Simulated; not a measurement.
**CHAlP (doublet): correlated methods under varied settings**

What do other methods and options give for CHAlP (doublet) at this geometry, and how long do they take?

The runs use an electronic-structure code, Gaussian basis; the settings change from run to run.

18 further runs of the same task are left out: 6 that didn't finish, 12 set aside as unsound or not needed. Runs told in other sessions of the task aren't counted.

## 1. The geometry

The geometry is a PBE0/def2-TZVP stationary point (not a proven minimum).

4 atoms, charge 0, spin multiplicity 2.

Atoms are counted from 1 here; the program's logs count them from 0.

Bond lengths: Al1–C3 1.813 Å, Al1–H4 1.559 Å, P2–C3 1.575 Å. Angles: C3–Al1–H4 180.0°, Al1–C3–P2 180.0°.

## 2. MP2 on ROHF/STO-3G

Input file in.yaml:

```yaml
crystal:
  periodic: [false, false, false]
  atoms:
    - {symbol: Al, position_ang: [0.000000, 0.000000, -0.910497]}
    - {symbol: P, position_ang: [0.000000, 0.000000, 2.477321]}
    - {symbol: C, position_ang: [0.000000, 0.000000, 0.902670]}
    - {symbol: H, position_ang: [0.000000, 0.000000, -2.469495]}
basis:
  gaussian: {orbitals: STO-3G}
magnetization: {spin_polarized: false, initial_magnetization: 1}
correlation: {method: mp2, electrons: outside_noble_gas}
scf: {lower_state_search: full}
output: {forces: true}
```

The run is started by

```sh
$ dft run in.yaml --threads 1 --pin off --events-out ev --progress --plain --max-ram 2393MiB
```

Log, cut to the lines that bear on the results:

```text
Functional definition: HF
  name "HF"
  cite "Fock, Z. Phys. 61, 126 (1930) doi:10.1007/BF01340294"
  parent pbe
[...]
266 factors; integrals over basis functions are off by at most 4.8e-5 eV
[...]
mean field -16699.45668795 eV, -613.6937139839 hartree, gradient 1.6e-6 eV, S^2 0.750000; 13 other end points of the search recorded, 0 dependent functions left out
unrestricted determinant -16700.48586349 eV, -613.7315354874 hartree, S^2 1.6155
11 core orbitals not correlated: weight in the atoms' cores, before any rotation towards them, 0.999 or more for the frozen orbitals, at most 0.000 for the correlated occupied ones
reference -16699.45668795 eV, -613.6937139839 hartree; 7, 6 occupied and 6, 7 virtual orbitals, 266 factors
second order -4.91015290 eV of doubles, -0.05425451 eV of singles
[...]
Total energy: -16704.42109536 eV, -613.8761525911 hartree
Atom 0 at     0.000000     0.000000    -0.910497 Å, force     0.000000     0.000000    -1.058119 eV/Å
Atom 1 at     0.000000     0.000000     2.477321 Å, force     0.000000    -0.000000    -0.527973 eV/Å
Atom 2 at     0.000000     0.000000     0.902670 Å, force    -0.000000     0.000000    -0.075262 eV/Å
Atom 3 at     0.000000     0.000000    -2.469495 Å, force    -0.000000    -0.000000     1.661354 eV/Å
Dipole moment:    -0.000000    -0.000000    -0.391736 e Å
```

It took 0.88 s on 1 thread of Arm Neoverse V2, shared host.

## 3. MP2 on ROHF/cc-pVDZ

Edit in.yaml of step 2 so:

```diff
@@ -8,6 +8,5 @@
 basis:
-  gaussian: {orbitals: STO-3G}
+  gaussian: {orbitals: cc-pVDZ}
 magnetization: {spin_polarized: false, initial_magnetization: 1}
 correlation: {method: mp2, electrons: outside_noble_gas}
-scf: {lower_state_search: full}
-output: {forces: true}
+accuracy: high
```

Launched as before.

Log, cut to the lines that bear on the results:

```text
Functional definition: HF
  name "HF"
  cite "Fock, Z. Phys. 61, 126 (1930) doi:10.1007/BF01340294"
  parent pbe
[...]
1105 factors; integrals over basis functions are off by at most 3.2e-9 eV
[...]
mean field -16897.81743740 eV, -620.9833370725 hartree, gradient 5.3e-8 eV, S^2 0.750000; 8 other end points of the search recorded, 0 dependent functions left out
[...]
unrestricted determinant -16898.25288370 eV, -620.9993394287 hartree, S^2 1.2812
11 core orbitals not correlated: weight in the atoms' cores, before any rotation towards them, 1.000 or more for the frozen orbitals, at most 0.000 for the correlated occupied ones
reference -16897.81743740 eV, -620.9833370725 hartree; 7, 6 occupied and 37, 38 virtual orbitals, 1105 factors
second order -8.08092157 eV of doubles, -0.06065436 eV of singles
Total energy: -16905.95901332 eV, -621.2825344691 hartree
```

It took 2.8 s on 1 thread of Arm Neoverse V2, shared host.

## 4. CCSD(T)/cc-pVDZ

Edit in.yaml of step 3 so:

```diff
@@ -9,4 +9,4 @@
   gaussian: {orbitals: cc-pVDZ}
-magnetization: {spin_polarized: false, initial_magnetization: 1}
-correlation: {method: mp2, electrons: outside_noble_gas}
-accuracy: high
+magnetization: {spin_polarized: true, initial_magnetization: 1}
+hamiltonian: {xc: {name: PBE}}
+correlation: {method: ccsd_t, electrons: outside_noble_gas}
```

Launched as before.

Log, cut to the lines that bear on the results:

```text
Functional definition: PBE
  name "PBE"
  cite "Perdew, Burke & Ernzerhof, Phys. Rev. Lett. 77, 3865 (1996) doi:10.1103/PhysRevLett.77.3865"
  parent pbe
[...]
549 factors; integrals over basis functions are off by at most 1.2e-3 eV
[...]
mean field -16926.21605211 eV, -622.0269669139 hartree, gradient 1.4e-6 eV, S^2 0.758987; 4 other end points of the search recorded, 0 dependent functions left out
11 core orbitals not correlated: weight in the atoms' cores, before any rotation towards them, 1.000 or more for the frozen orbitals, at most 0.000 for the correlated occupied ones
reference -16897.29641061 eV, -620.9641896911 hartree; 7, 6 occupied and 37, 38 virtual orbitals, 549 factors
second order -8.57610424 eV of doubles, -0.39213231 eV of singles
cycle   1  -8.54558601 eV  change    4.2e-1 eV  update   1.1e-1
[...]
cycle  14  -9.06124534 eV  change    3.4e-6 eV  update   3.0e-6
perturbative correction -0.51832372 eV, -0.0190480455 hartree
Total energy: -16906.87597968 eV, -621.3162323610 hartree
```

Run time: 7 s. Hardware: 1 thread of Arm Neoverse V2, shared host.

From the report: ⟨S²⟩ of the determinant 0.759 (pure doublet: 0.75); correlation -9.5796 eV; T1 0.021; largest double amplitude 0.08. The orbitals are Kohn-Sham ones, so correlation energy and T1 don't compare with those on Hartree-Fock orbitals.

## 5. CCSDT on ROHF/STO-3G

Edit in.yaml of step 4 so:

```diff
@@ -8,5 +8,4 @@
 basis:
-  gaussian: {orbitals: cc-pVDZ}
-magnetization: {spin_polarized: true, initial_magnetization: 1}
-hamiltonian: {xc: {name: PBE}}
-correlation: {method: ccsd_t, electrons: outside_noble_gas}
+  gaussian: {orbitals: STO-3G}
+magnetization: {spin_polarized: false, initial_magnetization: 1}
+correlation: {method: ccsdt, electrons: outside_noble_gas}
```

The command is unchanged.

Log, cut to the lines that bear on the results:

```text
Functional definition: HF
  name "HF"
  cite "Fock, Z. Phys. 61, 126 (1930) doi:10.1007/BF01340294"
  parent pbe
[...]
410 factors; integrals over basis functions are off by at most 2.6e-8 eV
[...]
mean field -16699.45686531 eV, -613.6937205017 hartree, gradient 1.8e-6 eV, S^2 0.750000; 8 other end points of the search recorded, 0 dependent functions left out
[...]
determinant -16699.45686531 eV, -613.6937205017 hartree, with singles and doubles -16704.85009806 eV, -613.8919181496 hartree
determinant -16697.67034929 eV, -613.6280672490 hartree, with singles and doubles -16703.11195838 eV, -613.8280426946 hartree
determinant -16695.32794989 eV, -613.5419856587 hartree, with singles and doubles -16699.58037839 eV, -613.6982595237 hartree
unrestricted determinant -16700.48604257 eV, -613.7315420683 hartree, S^2 1.6155
11 core orbitals not correlated: weight in the atoms' cores, before any rotation towards them, 0.999 or more for the frozen orbitals, at most 0.000 for the correlated occupied ones
reference -16699.45686531 eV, -613.6937205017 hartree; 7, 6 occupied and 6, 7 virtual orbitals, 410 factors
second order -4.91017576 eV of doubles, -0.05425307 eV of singles
cycle   1  -4.83791299 eV  change    1.3e-1 eV  update   1.3e-1
[...]
cycle  19  -5.54541399 eV  change    7.1e-8 eV  update   1.5e-6
Total energy: -16705.00227930 eV, -613.8975107071 hartree
```

It took 2.8 s on 1 thread of Arm Neoverse V2, shared host.

From the report: correlation -5.5454 eV; T1 0.035; largest double amplitude 0.12.

## 6. CCSD on ROHF/6-31G*

Edit in.yaml of step 5 so:

```diff
@@ -8,4 +8,7 @@
 basis:
-  gaussian: {orbitals: STO-3G}
+  gaussian: {orbitals: "6-31G*"}
 magnetization: {spin_polarized: false, initial_magnetization: 1}
-correlation: {method: ccsdt, electrons: outside_noble_gas}
+hamiltonian: {pseudopotentials: {relativity: none}}
+correlation: {method: ccsd, electrons: outside_noble_gas}
+accuracy: high
+output: {forces: true}
```

Launched as before.

Log, cut to the lines that bear on the results:

```text
Functional definition: HF
  name "HF"
  cite "Fock, Z. Phys. 61, 126 (1930) doi:10.1007/BF01340294"
  parent pbe
[...]
996 factors; integrals over basis functions are off by at most 4.1e-9 eV
[...]
mean field -16896.91456435 eV, -620.9501570997 hartree, gradient 1.2e-8 eV, S^2 0.750000; 9 other end points of the search recorded, 0 dependent functions left out
[...]
determinant -16896.91456435 eV, -620.9501570997 hartree, with singles and doubles -16905.22838657 eV, -621.2556844310 hartree
determinant -16895.55002219 eV, -620.9000111004 hartree, with singles and doubles -16903.90059073 eV, -621.2068888341 hartree
determinant -16894.02361472 eV, -620.8439166606 hartree, with singles and doubles -16902.50047503 eV, -621.1554355310 hartree
unrestricted determinant -16897.36380009 eV, -620.9666662086 hartree, S^2 1.3125
11 core orbitals not correlated: weight in the atoms' cores, before any rotation towards them, 1.000 or more for the frozen orbitals, at most 0.000 for the correlated occupied ones
reference -16896.91456435 eV, -620.9501570997 hartree; 7, 6 occupied and 37, 38 virtual orbitals, 996 factors
second order -7.68800094 eV of doubles, -0.05664549 eV of singles
cycle   1  -8.31363083 eV  change    1.9e-4 eV  update   2.2e-3
[...]
cycle  21  -8.31456971 eV  change   4.8e-10 eV  update  9.0e-10
[...]
Total energy: -16905.22913406 eV, -621.2557119008 hartree
Atom 0 at     0.000000     0.000000    -0.910497 Å, force    -0.000000    -0.000000    -0.418889 eV/Å
Atom 1 at     0.000000     0.000000     2.477321 Å, force     0.000000     0.000000     0.475894 eV/Å
Atom 2 at     0.000000     0.000000     0.902670 Å, force    -0.000000     0.000000     0.126348 eV/Å
Atom 3 at     0.000000     0.000000    -2.469495 Å, force     0.000000     0.000000    -0.183354 eV/Å
Dipole moment:     0.000000     0.000000    -0.373279 e Å
```

Wall time 23 s (1 thread of Arm Neoverse V2, shared host).

From the report: correlation -8.3146 eV; T1 0.030; largest double amplitude 0.08.

## 7. CASCI(11,8)/STO-3G

Edit in.yaml of step 6 so:

```diff
@@ -8,7 +8,4 @@
 basis:
-  gaussian: {orbitals: "6-31G*"}
+  gaussian: {orbitals: STO-3G}
 magnetization: {spin_polarized: false, initial_magnetization: 1}
-hamiltonian: {pseudopotentials: {relativity: none}}
-correlation: {method: ccsd, electrons: outside_noble_gas}
-accuracy: high
-output: {forces: true}
+correlation: {active_space: {window: {electrons: 11, orbitals: 8}, fixed_orbitals: true}}
```

Launched as before.

Log:

```text
Functional definition: HF
  name "HF"
  cite "Fock, Z. Phys. 61, 126 (1930) doi:10.1007/BF01340294"
  parent pbe
  exchange = exact_x
  correlation = 0
266 factors; integrals over basis functions are off by at most 4.8e-5 eV
mean field evaluation 1: about -16696.9075 eV, gradient 1.9e1 eV
mean field evaluation 2: about -16696.9239 eV, gradient 1.9e1 eV
mean field evaluation 4: about -16699.3533 eV, gradient 2.7e0 eV
mean field evaluation 8: about -16699.4470 eV, gradient 3.1e-1 eV
mean field evaluation 16: about -16685.6453 eV, gradient 1.2e1 eV
mean field evaluation 32: about -16699.4567 eV, gradient 5.6e-4 eV
mean field evaluation 64: about -16697.7750 eV, gradient 1.2e0 eV
mean field -16699.45668795 eV, -613.6937139839 hartree, gradient 1.6e-6 eV, S^2 0.750000; 7 other end points of the search recorded, 0 dependent functions left out
reference -16699.45668795 eV, -613.6937139839 hartree; 18, 17 occupied and 6, 7 virtual orbitals, 266 factors
state -16700.48041409 eV, -613.7313352258 hartree
Total energy: -16700.48041409 eV, -613.7313352258 hartree
```

Wall time 0.45 s (1 thread of Arm Neoverse V2, shared host).

From the report: 392 determinants; active occupations 2.00, 1.99, 1.99, 1.98, 1.96, 1.01, 0.04, 0.03.

## 8. CASCI(1,8)/6-31G

Edit in.yaml of step 7 so:

```diff
@@ -8,4 +8,6 @@
 basis:
-  gaussian: {orbitals: STO-3G}
+  gaussian: {orbitals: 6-31G}
 magnetization: {spin_polarized: false, initial_magnetization: 1}
-correlation: {active_space: {window: {electrons: 11, orbitals: 8}, fixed_orbitals: true}}
+correlation: {active_space: {window: {electrons: 1, orbitals: 8}, fixed_orbitals: true, states: [{multiplicity: 2, weights: [1, 1, 1]}]}}
+accuracy: high
+scf: {lower_state_search: light}
```

Same command.

Log:

```text
Functional definition: HF
  name "HF"
  cite "Fock, Z. Phys. 61, 126 (1930) doi:10.1007/BF01340294"
  parent pbe
  exchange = exact_x
  correlation = 0
799 factors; integrals over basis functions are off by at most 3.6e-9 eV
mean field evaluation 1: about -16893.2777 eV, gradient 2.1e1 eV
mean field evaluation 2: about -16893.2845 eV, gradient 2.1e1 eV
mean field evaluation 4: about -16895.2577 eV, gradient 3.0e0 eV
mean field evaluation 8: about -16895.3557 eV, gradient 1.7e-1 eV
mean field evaluation 16: about -16895.3586 eV, gradient 2.5e-8 eV
mean field evaluation 32: about -16895.1992 eV, gradient 2.2e0 eV
mean field -16895.35863228 eV, -620.8929776508 hartree, gradient 2.5e-8 eV, S^2 0.750000; 6 other end points of the search recorded, 0 dependent functions left out
reference -16895.35863228 eV, -620.8929776508 hartree; 18, 17 occupied and 19, 20 virtual orbitals, 799 factors
state -16895.35863228 eV, -620.8929776508 hartree
state -16895.11358779 eV, -620.8839724321 hartree
state -16893.53086966 eV, -620.8258086137 hartree
Total energy: -16894.66769658 eV, -620.8675862322 hartree
```

Wall time 1 s (1 thread of Arm Neoverse V2, shared host).


## 9. CASSCF(13,8)/STO-3G

Input file in.yaml:

```yaml
crystal:
  periodic: [false, false, false]
  atoms:
    - {symbol: Al, position_ang: [0.000000, 0.000000, -0.910497]}
    - {symbol: P, position_ang: [0.000000, 0.000000, 2.477321]}
    - {symbol: C, position_ang: [0.000000, 0.000000, 0.902670]}
    - {symbol: H, position_ang: [0.000000, 0.000000, -2.469495]}
basis:
  gaussian: {orbitals: STO-3G}
magnetization: {spin_polarized: false, initial_magnetization: 1}
correlation: {active_space: {window: {electrons: 13, orbitals: 8}, states: [{multiplicity: 2, weights: [1, 1, 1, 0.5]}, {multiplicity: 4, weights: [1]}], root: 3}}
accuracy: high
```

Launched as before.

Log, cut to the lines that bear on the results:

```text
Functional definition: HF
  name "HF"
  cite "Fock, Z. Phys. 61, 126 (1930) doi:10.1007/BF01340294"
  parent pbe
[...]
420 factors; integrals over basis functions are off by at most 2.9e-9 eV
[...]
mean field -16699.45686531 eV, -613.6937205019 hartree, gradient 2.4e-8 eV, S^2 0.750000; 7 other end points of the search recorded, 0 dependent functions left out
reference -16699.45686531 eV, -613.6937205019 hartree; 18, 17 occupied and 6, 7 virtual orbitals, 420 factors
state -16700.50911861 eV, -613.7323900974 hartree
state -16700.39450079 eV, -613.7281779702 hartree
state -16696.58049898 eV, -613.5880159889 hartree
state -16696.53089511 eV, -613.5861930800 hartree
state -16697.27428097 eV, -613.6135120066 hartree
Total energy: -16696.53089511 eV, -613.5861930800 hartree
```

Wall time 5.5 s (1 thread of Arm Neoverse V2, shared host).

From the report: 224 determinants; active occupations (of the averaged states) 2.00, 2.00, 2.00, 2.00, 1.81, 1.56, 0.85, 0.78.

## 10. BCCD/STO-3G

Edit in.yaml of step 9 so:

```diff
@@ -10,3 +10,4 @@
 magnetization: {spin_polarized: false, initial_magnetization: 1}
-correlation: {active_space: {window: {electrons: 13, orbitals: 8}, states: [{multiplicity: 2, weights: [1, 1, 1, 0.5]}, {multiplicity: 4, weights: [1]}], root: 3}}
-accuracy: high
+hamiltonian: {xc: {name: r2SCAN}}
+correlation: {method: bccd, electrons: valence}
+scf: {lower_state_search: light}
```

The command is unchanged.

Log, cut to the lines that bear on the results:

```text
Functional definition: r2SCAN
  name "r2SCAN"
  cite "Furness, Kaplan, Ning, Perdew & Sun, J. Phys. Chem. Lett. 11, 8208 (2020) doi:10.1021/acs.jpclett.0c02405"
  cite "Furness, Kaplan, Ning, Perdew & Sun, J. Phys. Chem. Lett. 11, 9248 (2020) doi:10.1021/acs.jpclett.0c03077"
  parent r2scan
[...]
266 factors; integrals over basis functions are off by at most 4.8e-5 eV
[...]
mean field -16734.53737053 eV, -614.9829052902 hartree, gradient 7.7e-7 eV, S^2 0.750000; 4 other end points of the search recorded, 0 dependent functions left out
unrestricted determinant -16700.48586349 eV, -613.7315354874 hartree, S^2 1.6155
11 core orbitals not correlated: weight in the atoms' cores, before any rotation towards them, 0.999 or more for the frozen orbitals, at most 0.000 for the correlated occupied ones
reference -16699.17821776 eV, -613.6834803932 hartree; 7, 6 occupied and 6, 7 virtual orbitals, 266 factors
second order -5.12490522 eV of doubles, -0.18433228 eV of singles
cycle   1  -5.05840610 eV  change    2.5e-1 eV  update   1.3e-1
[...]
cycle  15  -5.58169857 eV  change    4.6e-6 eV  update   5.3e-6
WARN: the results are in doubt because among natural orbitals full CI differs from the method by -0.107 eV
Total energy: -16704.75991633 eV, -613.8886040323 hartree
In doubt: among natural orbitals full CI differs from the method by -0.107 eV
```

It took 7 s on 1 thread of Arm Neoverse V2, shared host.

From the report: correlation -5.5817 eV; largest double amplitude 0.13. Mind the lines of doubt at the end of the log.

## 11. The runs in one table

 † marks a result that the program doubts.

| level | correlated | functions | energy (eV) | time |
| --- | --- | --- | --- | --- |
| MP2 on ROHF/STO-3G | outside noble gas | 24 | -16704.4211 | 0.88 s |
| MP2 on ROHF/cc-pVDZ | outside noble gas | 55 | -16905.9590 | 2.8 s |
| CCSD(T)/cc-pVDZ (on PBE orbitals) | outside noble gas | 55 | -16906.8760 | 7 s |
| CCSDT on ROHF/STO-3G | outside noble gas | 24 | -16705.0023 | 2.8 s |
| CCSD on ROHF/6-31G* | outside noble gas | 55 | -16905.2291 | 23 s |
| CASCI(11,8)/STO-3G |  | 24 | -16700.4804 | 0.45 s |
| CASCI(1,8)/6-31G (mean of several states) |  | 37 | -16894.6677 | 1 s |
| CASSCF(13,8)/STO-3G (excited root 3 of an average) |  | 24 | -16696.5309 | 5.5 s |
| BCCD/STO-3G (on r2SCAN orbitals) † | valence | 24 | -16704.7599 | 7 s |

## 12. Summary of results

```
quantity                       value
    runs                           9
quickest  CASCI(11,8)/STO-3G, 0.45 s
 slowest   CCSD on ROHF/6-31G*, 23 s
```

**Reading.** Total energies in different bases, with other cores or another treatment of relativity can't be set against each other. CCSD on ROHF/6-31G* took 51 times as long as CASCI(11,8)/STO-3G; the jobs differ in more than the method.
